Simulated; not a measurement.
In r²SCAN in a plane-wave PAW code, ZrS$_{3}$ in the monoclinic phase (P2_1/m; Zr on 2e, S on 2e, S on 2e, S on 2e) relaxes to a = 5.185 Å, b = 3.650 Å, c = 9.248 Å, β = 97.4°. Against the elements it lies at -1.42 eV/atom, with no fitted shifts.

The Kohn–Sham gap is 1.49 eV (indirect).

Measured, for comparison: gap (eV) 1.91 [measured, cited; temperature not stated; phase assumed; as given in Joshua O Island, Aday J Molina-Mendoza, Mariam Barawi et al., 2D Materials (2017), arXiv:1702.01865] against 1.49 (no spin–orbit coupling). The calculation is for a static lattice.

The first step of the workflow began from a Materials Project structure, measured or hypothetical; the Crystallography Open Database copy checked does not list it. Its standing as an ambient phase is unchecked. The r²SCAN relaxation kept the symmetry of its start; its stability against distortions is not shown here. No spin polarisation was allowed. A crystal of weakly bound layers computed without a dispersion correction: the cell and the soft elastic constants depend strongly on that. The references are the lowest solids computed at this level, not always the standard phases. Scalar-relativistic: spin–orbit coupling is off unless named, which matters more the heavier the elements.

Potentials: the later of the program's two PAW sets.
